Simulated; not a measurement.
With DFT-LDA with PAW potentials, Os in the hcp (Mg type) structure (P6_3/mmc) relaxes to a = 2.716 Å, c = 4.290 Å. Os has 12 nearest neighbours from 2.66 Å (anticuboctahedral).

Electronic character: metallic (no gap).

The bulk modulus is 448 GPa. The relaxed-ion elastic constants in GPa are C11 = 816, C12 = 253, C13 = 248, C33 = 914, C44 = 283. The elastic constants imply a Debye temperature near 488 K. The highest mode at Γ lies at 225 cm⁻¹.

Measured, for comparison: V (Å³/atom) 13.85 [static lattice; 0 K; as given in K. Lejaeghere, V. Van Speybroeck, G. Van Oost et al., Critical reviews in solid state and materials sciences (2013), arXiv:1204.2733] against 13.70; B₀ (GPa) 425 [static lattice; 0 K; as given in Vázquez-Parga, Fernández-Martínez, Viñes, J. Chem. Theory Comput. (2023), doi:10.1021/acs.jctc.3c00612] against 448; C11 (GPa) 763 [0 K or low temperature; 0 K; as given in Zhong-Li Liu, Ya-Dong Wei, Xiao-Dong Xu et al., Computational Materials Science (2023), arXiv:2002.00005] against 816. The calculation is for a static lattice.

Symmetry was held in the LDA relaxation; of distortions, only those at the zone centre were tested. No spin polarisation was allowed. As this level gives no gap, shear constants depend on the k-mesh and smearing (Fermi–Dirac, 0.1 eV here). As this level gives no gap, phonon frequencies hold no LO–TO term and depend on the k-mesh and smearing (Fermi–Dirac, 0.1 eV here). Axis ratios of metals converge slowly with the k-mesh, so a and c are less sure than the volume. Spin–orbit coupling is left out wherever it is not named.

Potentials: the earlier of the program's two PAW sets. The files were generated under PBE; for other functionals the program regenerates the frozen cores, and for LDA and PBEsol the local potential too.
